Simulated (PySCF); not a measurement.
# urea (CH4N2O): electronic excitations at several levels of theory

Aim: compute the electronic excitations of urea (CH4N2O) (`NC(N)=O`) at several levels, and see how far they spread and what each costs.

The runs use PySCF 2.14.0, with density-fitted response routines of our own; the level of theory stands in each step. All values are computed, except where a source is named. Atoms are numbered from 0 throughout.

**What was measured.**

From NIST CCCBDB Release 22 (SRD 101), experimental dipoles, for the gas: dipole moment 3.83 D.

The results are compared with them further down.

### Step 1. Starting geometry

8 atoms, charge 0, multiplicity 1; geometry from: MMFF94s. The atoms were then displaced at random by about 0.03 Å, so the start is not that level's minimum.

Bonds of the start (Å): N0–C1 1.44, C1–N2 1.39, C1–O3 1.28, N0–H4 0.97, N0–H5 0.98, N2–H6 0.94, N2–H7 0.96.

### Step 2. Geometry optimisation at PBE0-D3(BJ)/def2-SVP

What the job is given:

```
{"job": {"xc": "PBE0", "basis": "def2-SVP", "d3": "d3bj", "grid": 1, "shake": 0.03, "kind": "geom"}, "charge": 0, "multiplicity": 1}
N      0.960220    -0.359560     0.687630
C      0.151440     0.440100    -0.189530
N     -1.093840    -0.085580    -0.500810
O      0.660060     1.515800    -0.664680
H      0.570100    -1.172970     1.033180
H      1.799710     0.082720     0.923530
H     -1.597070     0.425630    -1.114220
H     -1.312390    -0.931790    -0.103320
```

The run is started by

```bash
$ OMP_NUM_THREADS=1 python probes_run.py task.json out
```

One launch serves the whole session: the jobs run in the order shown.

Output:

```text
step   0  E = -224.83513114  max force = 0.093423
step   1  E = -224.85211753  max force = 0.033713
step   2  E = -224.85765126  max force = 0.019203
step   3  E = -224.85591784  max force = 0.022974
step   4  E = -224.85961932  max force = 0.006845
step   5  E = -224.86001287  max force = 0.001512
step   6  E = -224.86002825  max force = 0.001985
step   7  E = -224.86005540  max force = 0.000835
step   8  E = -224.86012319  max force = 0.002111
step   9  E = -224.85498314  max force = 0.032831
step  10  E = -224.86032100  max force = 0.014552
step  11  E = -224.86054391  max force = 0.008221
step  12  E = -224.86093161  max force = 0.010159
step  13  E = -224.86101218  max force = 0.005509
step  14  E = -224.86102836  max force = 0.003598
step  15  E = -224.86116707  max force = 0.002690
step  16  E = -224.86115277  max force = 0.005508
step  17  E = -224.86126519  max force = 0.000350
step  18  E = -224.86126757  max force = 0.000251
optimisation converged
```

Wall time 31 s (1 thread of Arm Neoverse V1, shared host); peak memory 0.32 GiB.

Along the way: (the energy doesn't fall at every step)

| step | energy from step 0 (eV) | largest force component (eV/Å) |
| --- | --- | --- |
| 0 | 0.0000 | 4.8040 |
| 1 | -0.4622 | 1.7336 |
| 2 | -0.6128 | 0.9875 |
| 3 | -0.5656 | 1.1814 |
| 4 | -0.6664 | 0.3520 |
| 5 | -0.6771 | 0.0778 |
| 6 | -0.6775 | 0.1021 |
| 7 | -0.6782 | 0.0429 |
| 8 | -0.6801 | 0.1086 |
| 9 | -0.5402 | 1.6882 |
| 10 | -0.6855 | 0.7483 |
| 11 | -0.6915 | 0.4227 |
| 12 | -0.7021 | 0.5224 |
| 13 | -0.7043 | 0.2833 |
| 14 | -0.7047 | 0.1850 |
| 15 | -0.7085 | 0.1383 |
| 16 | -0.7081 | 0.2832 |
| 17 | -0.7111 | 0.0180 |
| 18 | -0.7112 | 0.0129 |

Distances of close pairs at the start and the end, largest changes first:

| bond | before (Å) | after (Å) | change (Å) |
| --- | --- | --- | --- |
| C1–O3 | 1.281 | 1.212 | -0.069 |
| N2–H6 | 0.944 | 1.012 | +0.068 |
| N0–C1 | 1.436 | 1.379 | -0.057 |
| N2–H7 | 0.960 | 1.012 | +0.051 |
| N0–H4 | 0.966 | 1.012 | +0.046 |
| N0–H5 | 0.978 | 1.012 | +0.034 |
| C1–N2 | 1.387 | 1.378 | -0.009 |

The end geometry stands in the next job.

| at the end point | value |
| --- | --- |
| point group (found at 0.08 Å tolerance) | C2 |
| rotational constants (GHz, main isotopes) | 11.259, 10.426, 5.454 |
| dipole moment (D) | 3.83 |

### Step 3. Ultraviolet spectrum: wB97X-D/def2-SVPD

What the job is given:

```
{"job": {"kind": "uv", "xc": "wB97X-D", "basis": "def2-SVPD", "ip": true}, "charge": 0, "multiplicity": 1}
N      1.067318    -0.181094     0.524832
C      0.095853     0.419417    -0.248374
N     -1.105567    -0.255581    -0.264550
O      0.282821     1.448802    -0.860822
H      0.782454    -0.746546     1.314120
H      1.873532     0.408038     0.689345
H     -1.749322     0.076907    -0.970593
H     -1.108857    -1.255592    -0.112178
```

With the program's defaults for keys left out, this is: TDDFT wB97X-D/def2-SVPD, vertical, gas phase, core orbitals frozen in the response.

Output:

```text
coarse grid: 6776 points
cycle   1  E = -224.8690998529  dE =  7.016e-01  |g| = 8.639e-01  |ddm| = 3.387e+00
cycle   2  E = -224.7173209936  dE =  1.518e-01  |g| = 1.298e+00  |ddm| = 1.913e+00
cycle   3  E = -225.0237292057  dE = -3.064e-01  |g| = 1.092e-01  |ddm| = 1.065e+00
cycle   4  E = -225.0258886927  dE = -2.159e-03  |g| = 4.326e-02  |ddm| = 1.395e-01
cycle   5  E = -225.0262896740  dE = -4.010e-04  |g| = 5.594e-03  |ddm| = 9.840e-02
cycle   6  E = -225.0263020691  dE = -1.240e-05  |g| = 2.099e-03  |ddm| = 2.794e-02
cycle   7  E = -225.0263038620  dE = -1.793e-06  |g| = 6.956e-04  |ddm| = 1.148e-02
final grid: 65888 points
cycle   8  E = -225.0554331546  dE = -5.606e-05  |g| = 7.054e-03  |ddm| = 1.195e-01
cycle   9  E = -225.0554355690  dE = -2.414e-06  |g| = 6.537e-03  |ddm| = 1.427e-02
cycle  10  E = -225.0554439078  dE = -8.339e-06  |g| = 5.761e-04  |ddm| = 1.015e-02
cycle  11  E = -225.0554439610  dE = -5.320e-08  |g| = 5.226e-04  |ddm| = 1.864e-03
cycle  12  E = -225.0554440160  dE = -5.503e-08  |g| = 6.049e-05  |ddm| = 8.548e-04
cycle  13  E = -225.0554440175  dE = -1.485e-09  |g| = 2.126e-05  |ddm| = 2.000e-04
cycle  14  E = -225.0554440177  dE = -2.191e-10  |g| = 6.085e-06  |ddm| = 1.154e-04
converged SCF energy = -225.0554440177

Static polarisability (au): isotropic 34.628, principal 25.362 38.909 39.614

Singlet excitations
state   eV       nm        f      main configurations
  1   6.6110    187.5   0.00203   H->L+1 0.70, H->L+2 0.12, H-1->L+1 0.11
  2   7.3328    169.1   0.01880   H->L 0.85
  3   7.4041    167.5   0.00042   H-2->L 0.87
  4   7.8380    158.2   0.04301   H-1->L 0.80
  5   8.0836    153.4   0.18247   H-2->L+1 0.86
  6   8.1849    151.5   0.17345   H-1->L+1 0.51, H->L+1 0.22, H-1->L+2 0.11
  7   8.9175    139.0   0.02482   H-2->L+3 0.33, H->L+2 0.27, H-1->L+2 0.13
  8   8.9681    138.3   0.00414   H->L+3 0.68, H-2->L+5 0.08, H-1->L+3 0.08
  9   9.1010    136.2   0.04870   H-2->L+2 0.56, H->L+4 0.14, H->L+3 0.09
 10   9.2520    134.0   0.01415   H->L+2 0.35, H-1->L+1 0.17, H-1->L+2 0.17

Triplet excitations (Tamm-Dancoff, eV): 6.1396 6.4869 7.0610 7.1980
Vertical ionisation energy (delta-SCF) = 10.1419 eV
```

Wall time 45 s (1 thread of Arm Neoverse V1, shared host); peak memory 0.51 GiB.

The orbitals next to the gap, with their largest atomic shares:

| orbital | eV | atoms |
| --- | --- | --- |
| HOMO−3 | -13.82 | O3 71 %, C1 17 % |
| HOMO−2 | -10.12 | N0 45 %, N2 31 %, C1 9 % |
| HOMO−1 | -10.09 | O3 55 %, N2 21 %, C1 12 % |
| HOMO | -9.58 | O3 65 %, N0 11 %, N2 11 % |
| LUMO | 2.12 | C1 26 %, H4 17 %, H7 17 % |
| LUMO+1 | 2.83 | C1 26 %, O3 23 %, H7 10 % |
| LUMO+2 | 3.62 | O3 22 %, H6 14 %, H5 14 % |

With each of the 10 states as a Gaussian band of 0.4 eV half-width at 1/e, the curve within the window shown has maxima at 153 nm (ε 15,000), 137 nm (ε 3,500) L/(mol cm). Beyond the last state computed it falls off for lack of states. The curve at chosen wavelengths:

| nm | ε (L/mol/cm) |
| --- | --- |
| 130 | 981 |
| 133 | 2353 |
| 136 | 3418 |
| 139 | 3420 |
| 142 | 3450 |
| 145 | 5577 |
| 148 | 10093 |
| 151 | 14290 |
| 154 | 15067 |
| 157 | 12212 |
| 160 | 8005 |
| 163 | 4562 |
| 166 | 2515 |
| 170 | 1281 |
| 173 | 841 |
| 176 | 547 |
| 179 | 342 |
| 182 | 215 |
| 185 | 146 |
| 188 | 110 |
| 191 | 86 |
| 194 | 65 |
| 197 | 46 |
| 200 | 30 |
| 203 | 18 |
| 206 | 10 |

Further results of this job:

| property | computed | measured |
| --- | --- | --- |
| dipole moment (D) | 3.94 | 3.83 |
| polarisability (Å³) | 5.13 | – |
| HOMO–LUMO gap (eV) | 11.70 | – |
| −ε(HOMO) (eV) | 9.58 | – |

Measured: gas; NIST CCCBDB Release 22 (SRD 101), experimental dipoles.

### Step 4. Excited states and response: LC-wPBE/def2-SVPD

The job, as its differences from that of step 3:

```diff
@@ -1,2 +1,2 @@
-{"job": {"kind": "uv", "xc": "wB97X-D", "basis": "def2-SVPD", "ip": true}, "charge": 0, "multiplicity": 1}
+{"job": {"kind": "uv", "xc": "LC-wPBE", "basis": "def2-SVPD", "ip": true}, "charge": 0, "multiplicity": 1}
 N      1.067318    -0.181094     0.524832
```

Method: TDDFT LC-wPBE/def2-SVPD, vertical, gas phase, core orbitals frozen in the response.

Output:

```text
coarse grid: 6776 points
cycle   1  E = -224.8002585093  dE =  7.404e-01  |g| = 8.811e-01  |ddm| = 3.443e+00
cycle   2  E = -224.7069982431  dE =  9.326e-02  |g| = 1.201e+00  |ddm| = 1.810e+00
cycle   3  E = -224.9617648125  dE = -2.548e-01  |g| = 8.747e-02  |ddm| = 9.755e-01
cycle   4  E = -224.9632068437  dE = -1.442e-03  |g| = 4.063e-02  |ddm| = 1.164e-01
cycle   5  E = -224.9635838062  dE = -3.770e-04  |g| = 6.159e-03  |ddm| = 9.540e-02
cycle   6  E = -224.9636048397  dE = -2.103e-05  |g| = 2.002e-03  |ddm| = 3.027e-02
cycle   7  E = -224.9636077852  dE = -2.946e-06  |g| = 7.522e-04  |ddm| = 1.265e-02
final grid: 65888 points
cycle   8  E = -224.9969692071  dE = -1.796e-05  |g| = 5.613e-03  |ddm| = 3.385e-02
cycle   9  E = -224.9969691058  dE =  1.014e-07  |g| = 6.023e-03  |ddm| = 1.354e-02
cycle  10  E = -224.9969757990  dE = -6.693e-06  |g| = 7.786e-04  |ddm| = 5.966e-03
cycle  11  E = -224.9969759203  dE = -1.213e-07  |g| = 2.013e-04  |ddm| = 8.697e-04
cycle  12  E = -224.9969759347  dE = -1.443e-08  |g| = 5.562e-05  |ddm| = 5.964e-04
cycle  13  E = -224.9969759359  dE = -1.201e-09  |g| = 1.633e-05  |ddm| = 1.040e-04
cycle  14  E = -224.9969759362  dE = -2.180e-10  |g| = 3.888e-06  |ddm| = 7.161e-05
converged SCF energy = -224.9969759362

Static polarisability (au): isotropic 33.879, principal 24.758 37.900 38.979

Singlet excitations
state   eV       nm        f      main configurations
  1   6.5873    188.2   0.00182   H->L+1 0.46, H->L+2 0.29
  2   7.7278    160.4   0.00011   H-2->L 0.82
  3   7.7482    160.0   0.01422   H->L 0.71, H-2->L+1 0.11, H-1->L 0.10
  4   8.2727    149.9   0.03264   H-1->L 0.70, H->L 0.10
  5   8.2983    149.4   0.22436   H-2->L+1 0.59, H-2->L+2 0.27
  6   8.3282    148.9   0.21998   H-1->L+1 0.34, H-1->L+2 0.32, H->L+1 0.19
  7   9.1919    134.9   0.00625   H-2->L+3 0.31, H->L+2 0.19, H-2->L+4 0.18
  8   9.3406    132.7   0.00188   H->L+3 0.49, H-2->L+5 0.15, H-1->L+3 0.14
  9   9.4725    130.9   0.04156   H-2->L+2 0.35, H->L+4 0.18, H-2->L+1 0.13
 10   9.6810    128.1   0.00196   H->L+2 0.30, H-1->L+1 0.20, H->L+1 0.11

Triplet excitations (Tamm-Dancoff, eV): 6.0716 6.4081 7.2073 7.3828
Vertical ionisation energy (delta-SCF) = 10.3012 eV
```

Run time: 53 s. Hardware: 1 thread of Arm Neoverse V1, shared host; peak memory 0.5 GiB.

In short: HOMO -10.46 eV, LUMO 2.26 eV; lowest singlet 6.59 eV.

### Step 5. TDDFT and polarisability: PBE0/6-31G*

The job, as its differences from that of step 4:

```diff
@@ -1,2 +1,2 @@
-{"job": {"kind": "uv", "xc": "LC-wPBE", "basis": "def2-SVPD", "ip": true}, "charge": 0, "multiplicity": 1}
+{"job": {"kind": "uv", "xc": "PBE0", "basis": "6-31G*"}, "charge": 0, "multiplicity": 1}
 N      1.067318    -0.181094     0.524832
```

Level: TDDFT PBE0/6-31G*, vertical, gas phase, core orbitals frozen in the response.

Output:

```text
coarse grid: 6776 points
cycle   1  E = -224.8982877015  dE =  7.040e-01  |g| = 8.493e-01  |ddm| = 2.723e+00
cycle   2  E = -224.4818856022  dE =  4.164e-01  |g| = 1.669e+00  |ddm| = 2.693e+00
cycle   3  E = -225.0370140508  dE = -5.551e-01  |g| = 2.129e-01  |ddm| = 2.059e+00
cycle   4  E = -225.0460261548  dE = -9.012e-03  |g| = 6.460e-02  |ddm| = 2.009e-01
cycle   5  E = -225.0468419628  dE = -8.158e-04  |g| = 1.221e-02  |ddm| = 4.627e-02
cycle   6  E = -225.0468752927  dE = -3.333e-05  |g| = 2.893e-03  |ddm| = 1.223e-02
cycle   7  E = -225.0468771864  dE = -1.894e-06  |g| = 4.081e-04  |ddm| = 3.555e-03
final grid: 65888 points
cycle   8  E = -225.0093530490  dE = -4.474e-06  |g| = 1.053e-02  |ddm| = 1.500e-02
cycle   9  E = -225.0093027731  dE =  5.028e-05  |g| = 1.915e-02  |ddm| = 2.244e-02
cycle  10  E = -225.0093751129  dE = -7.234e-05  |g| = 1.625e-03  |ddm| = 1.596e-02
cycle  11  E = -225.0093756368  dE = -5.239e-07  |g| = 1.221e-04  |ddm| = 1.452e-03
cycle  12  E = -225.0093756395  dE = -2.730e-09  |g| = 7.545e-05  |ddm| = 1.648e-04
cycle  13  E = -225.0093756407  dE = -1.222e-09  |g| = 1.141e-05  |ddm| = 6.377e-05
cycle  14  E = -225.0093756408  dE = -3.376e-11  |g| = 1.970e-06  |ddm| = 1.442e-05
converged SCF energy = -225.0093756408

Static polarisability (au): isotropic 25.248, principal 13.323 30.664 31.757

Singlet excitations
state   eV       nm        f      main configurations
  1   6.7202    184.5   0.00041   H->L 0.85, H-1->L 0.13
  2   7.8470    158.0   0.00625   H->L+1 0.94
  3   8.1278    152.5   0.00191   H-2->L+1 0.92
  4   8.3688    148.2   0.01482   H-1->L+1 0.90
  5   8.4575    146.6   0.18211   H-2->L 0.88
  6   8.6041    144.1   0.08933   H-1->L 0.59, H->L+2 0.19, H->L 0.13
  7   9.3503    132.6   0.00222   H->L+3 0.88
  8   9.5719    129.5   0.00650   H-2->L+3 0.71, H->L+4 0.17
  9   9.8780    125.5   0.00351   H-1->L+3 0.49, H-2->L+2 0.37
 10   9.9586    124.5   0.01632   H-1->L+2 0.68, H->L+2 0.20

Triplet excitations (Tamm-Dancoff, eV): 6.1124 6.4576 7.1412 7.6096
```

Wall time 3.6 s (1 thread of Arm Neoverse V1, shared host); peak memory 0.35 GiB.

This run: HOMO -7.08 eV, LUMO 1.94 eV; lowest singlet 6.72 eV.

### Step 6. Ultraviolet spectrum: PBE0/def2-SVP

The job, as its differences from that of step 5:

```diff
@@ -1,2 +1,2 @@
-{"job": {"kind": "uv", "xc": "PBE0", "basis": "6-31G*"}, "charge": 0, "multiplicity": 1}
+{"job": {"kind": "uv", "xc": "PBE0", "basis": "def2-SVP"}, "charge": 0, "multiplicity": 1}
 N      1.067318    -0.181094     0.524832
```

Method: TDDFT PBE0/def2-SVP, vertical, gas phase, core orbitals frozen in the response.

Output:

```text
coarse grid: 6776 points
cycle   1  E = -224.6843199650  dE =  6.675e-01  |g| = 8.460e-01  |ddm| = 2.874e+00
cycle   2  E = -224.2579634789  dE =  4.264e-01  |g| = 1.683e+00  |ddm| = 2.969e+00
cycle   3  E = -224.8214593560  dE = -5.635e-01  |g| = 2.094e-01  |ddm| = 2.265e+00
cycle   4  E = -224.8300597644  dE = -8.600e-03  |g| = 6.519e-02  |ddm| = 1.996e-01
cycle   5  E = -224.8308933279  dE = -8.336e-04  |g| = 1.109e-02  |ddm| = 4.774e-02
cycle   6  E = -224.8309205417  dE = -2.721e-05  |g| = 2.906e-03  |ddm| = 1.177e-02
cycle   7  E = -224.8309224161  dE = -1.874e-06  |g| = 3.962e-04  |ddm| = 3.626e-03
final grid: 65888 points
cycle   8  E = -224.8575984840  dE = -5.478e-06  |g| = 1.061e-02  |ddm| = 1.706e-02
cycle   9  E = -224.8575447135  dE =  5.377e-05  |g| = 1.965e-02  |ddm| = 2.424e-02
cycle  10  E = -224.8576204746  dE = -7.576e-05  |g| = 1.449e-03  |ddm| = 1.746e-02
cycle  11  E = -224.8576208873  dE = -4.127e-07  |g| = 1.201e-04  |ddm| = 1.419e-03
cycle  12  E = -224.8576208900  dE = -2.728e-09  |g| = 6.965e-05  |ddm| = 1.711e-04
cycle  13  E = -224.8576208910  dE = -1.038e-09  |g| = 1.056e-05  |ddm| = 6.135e-05
cycle  14  E = -224.8576208911  dE = -2.740e-11  |g| = 1.892e-06  |ddm| = 1.236e-05
converged SCF energy = -224.8576208911

Static polarisability (au): isotropic 25.652, principal 14.874 30.674 31.408

Singlet excitations
state   eV       nm        f      main configurations
  1   6.7476    183.7   0.00022   H->L+1 0.83, H-1->L+1 0.11
  2   7.3481    168.7   0.01149   H->L 0.95
  3   7.6189    162.7   0.00005   H-2->L 0.94
  4   7.8535    157.9   0.04124   H-1->L 0.94
  5   8.3723    148.1   0.10453   H-2->L+1 0.91
  6   8.3876    147.8   0.04435   H-1->L+1 0.41, H->L+2 0.36, H->L+1 0.15
  7   8.8793    139.6   0.01137   H->L+3 0.87
  8   9.0898    136.4   0.00845   H-2->L+3 0.67, H->L+4 0.16, H-1->L+2 0.09
  9   9.2893    133.5   0.02053   H-1->L+2 0.65, H-1->L+1 0.14, H->L+2 0.09
 10   9.3047    133.2   0.01064   H-2->L+2 0.46, H-1->L+3 0.39

Triplet excitations (Tamm-Dancoff, eV): 6.1421 6.4673 7.0308 7.2096
```

It took 4 s on 1 thread of Arm Neoverse V1, shared host; peak memory 0.38 GiB.

This run: HOMO -7.18 eV, LUMO 1.46 eV; lowest singlet 6.75 eV.

### Step 7. Ultraviolet spectrum: PBE0/def2-TZVP

The job, as its differences from that of step 6:

```diff
@@ -1,2 +1,2 @@
-{"job": {"kind": "uv", "xc": "PBE0", "basis": "def2-SVP"}, "charge": 0, "multiplicity": 1}
+{"job": {"kind": "uv", "xc": "PBE0", "basis": "def2-TZVP"}, "charge": 0, "multiplicity": 1}
 N      1.067318    -0.181094     0.524832
```

Level: TDDFT PBE0/def2-TZVP, vertical, gas phase, core orbitals frozen in the response.

Output:

```text
coarse grid: 6776 points
cycle   1  E = -224.9814317807  dE =  6.828e-01  |g| = 8.661e-01  |ddm| = 2.071e+00
cycle   2  E = -224.5281486666  dE =  4.533e-01  |g| = 1.751e+00  |ddm| = 2.848e+00
cycle   3  E = -225.1175501441  dE = -5.894e-01  |g| = 2.218e-01  |ddm| = 2.336e+00
cycle   4  E = -225.1265639072  dE = -9.014e-03  |g| = 7.497e-02  |ddm| = 1.526e-01
cycle   5  E = -225.1275959813  dE = -1.032e-03  |g| = 1.015e-02  |ddm| = 3.886e-02
cycle   6  E = -225.1276153908  dE = -1.941e-05  |g| = 3.884e-03  |ddm| = 8.665e-03
cycle   7  E = -225.1276186845  dE = -3.294e-06  |g| = 4.791e-04  |ddm| = 4.402e-03
final grid: 65888 points
cycle   8  E = -225.1178781162  dE = -2.548e-05  |g| = 1.108e-02  |ddm| = 3.124e-02
cycle   9  E = -225.1178233016  dE =  5.481e-05  |g| = 2.043e-02  |ddm| = 1.700e-02
cycle  10  E = -225.1178998168  dE = -7.652e-05  |g| = 1.798e-03  |ddm| = 1.288e-02
cycle  11  E = -225.1179004034  dE = -5.866e-07  |g| = 2.035e-04  |ddm| = 1.613e-03
cycle  12  E = -225.1179004113  dE = -7.903e-09  |g| = 8.204e-05  |ddm| = 1.738e-04
cycle  13  E = -225.1179004127  dE = -1.352e-09  |g| = 1.928e-05  |ddm| = 6.320e-05
cycle  14  E = -225.1179004128  dE = -7.981e-11  |g| = 3.995e-06  |ddm| = 1.409e-05
converged SCF energy = -225.1179004128

Static polarisability (au): isotropic 31.271, principal 21.410 35.732 36.672

Singlet excitations
state   eV       nm        f      main configurations
  1   6.6578    186.2   0.00051   H->L+1 0.79, H->L+2 0.09, H-1->L+1 0.08
  2   6.9115    179.4   0.01783   H->L 0.96
  3   7.1897    172.4   0.00022   H-2->L 0.92
  4   7.4297    166.9   0.03842   H-1->L 0.92
  5   8.0223    154.5   0.03571   H->L+2 0.37, H-1->L+1 0.37, H->L+1 0.20
  6   8.0512    154.0   0.09112   H-2->L+1 0.93
  7   8.5212    145.5   0.01555   H->L+3 0.90
  8   8.7444    141.8   0.00400   H-2->L+3 0.55, H-1->L+2 0.27, H->L+4 0.10
  9   8.8254    140.5   0.03457   H-1->L+2 0.38, H-1->L+1 0.27, H->L+2 0.13
 10   8.8871    139.5   0.03492   H-2->L+2 0.65, H-1->L+3 0.24

Triplet excitations (Tamm-Dancoff, eV): 6.1020 6.4318 6.7011 6.8679
```

It took 9.7 s on 1 thread of Arm Neoverse V1, shared host; peak memory 0.57 GiB.

In short: HOMO -7.49 eV, LUMO 0.66 eV; lowest singlet 6.66 eV.

### Step 8. TDDFT and polarisability: PBE0/aug-cc-pVDZ

The job, as its differences from that of step 7:

```diff
@@ -1,2 +1,2 @@
-{"job": {"kind": "uv", "xc": "PBE0", "basis": "def2-TZVP"}, "charge": 0, "multiplicity": 1}
+{"job": {"kind": "uv", "xc": "PBE0", "basis": "aug-cc-pVDZ"}, "charge": 0, "multiplicity": 1}
 N      1.067318    -0.181094     0.524832
```

Level: TDDFT PBE0/aug-cc-pVDZ, vertical, gas phase, core orbitals frozen in the response.

Output:

```text
coarse grid: 6776 points
cycle   1  E = -224.9175480380  dE =  6.987e-01  |g| = 8.252e-01  |ddm| = 5.255e+00
cycle   2  E = -224.4648055144  dE =  4.527e-01  |g| = 1.703e+00  |ddm| = 2.783e+00
cycle   3  E = -225.0490659674  dE = -5.843e-01  |g| = 2.086e-01  |ddm| = 1.927e+00
cycle   4  E = -225.0573478526  dE = -8.282e-03  |g| = 7.157e-02  |ddm| = 3.370e-01
cycle   5  E = -225.0583825820  dE = -1.035e-03  |g| = 7.196e-03  |ddm| = 9.730e-02
cycle   6  E = -225.0583925052  dE = -9.923e-06  |g| = 3.140e-03  |ddm| = 1.518e-02
final grid: 65888 points
cycle   7  E = -225.0628607518  dE = -2.068e-06  |g| = 1.184e-02  |ddm| = 5.851e-02
cycle   8  E = -225.0627885842  dE =  7.217e-05  |g| = 2.252e-02  |ddm| = 3.731e-02
cycle   9  E = -225.0628880965  dE = -9.951e-05  |g| = 1.697e-03  |ddm| = 2.435e-02
cycle  10  E = -225.0628886382  dE = -5.417e-07  |g| = 1.022e-04  |ddm| = 2.051e-03
cycle  11  E = -225.0628886409  dE = -2.742e-09  |g| = 4.348e-05  |ddm| = 2.451e-04
cycle  12  E = -225.0628886413  dE = -4.504e-10  |g| = 1.167e-05  |ddm| = 7.457e-05
converged SCF energy = -225.0628886413

Static polarisability (au): isotropic 35.842, principal 26.568 40.243 40.715

Singlet excitations
state   eV       nm        f      main configurations
  1   6.0879    203.7   0.02240   H->L 0.97
  2   6.3866    194.1   0.00029   H-1->L 0.42, H-2->L 0.21, H->L+1 0.20
  3   6.4566    192.0   0.00319   H->L+3 0.21, H-1->L 0.21, H->L+1 0.20
  4   6.6155    187.4   0.03102   H-2->L 0.63, H-1->L 0.32
  5   7.0265    176.5   0.00165   H->L+1 0.54, H->L+3 0.18
  6   7.2223    171.7   0.01308   H-1->L+1 0.44, H->L+2 0.28, H-2->L+1 0.23
  7   7.3031    169.8   0.03237   H->L+2 0.69, H-1->L+1 0.17, H-2->L+1 0.09
  8   7.5070    165.2   0.00969   H-2->L+1 0.55, H-1->L+1 0.29
  9   7.6678    161.7   0.00423   H-1->L+2 0.37, H->L+3 0.19, H-2->L+2 0.17
 10   7.7595    159.8   0.01952   H-2->L+2 0.36, H-1->L+3 0.25, H-1->L+2 0.18

Triplet excitations (Tamm-Dancoff, eV): 5.9570 5.9743 6.1741 6.3587
```

Run time: 7.8 s. Hardware: 1 thread of Arm Neoverse V1, shared host; peak memory 0.51 GiB.

This run: HOMO -7.56 eV, LUMO -0.44 eV; lowest singlet 6.09 eV.

(Part 1 of 2 ends here.)
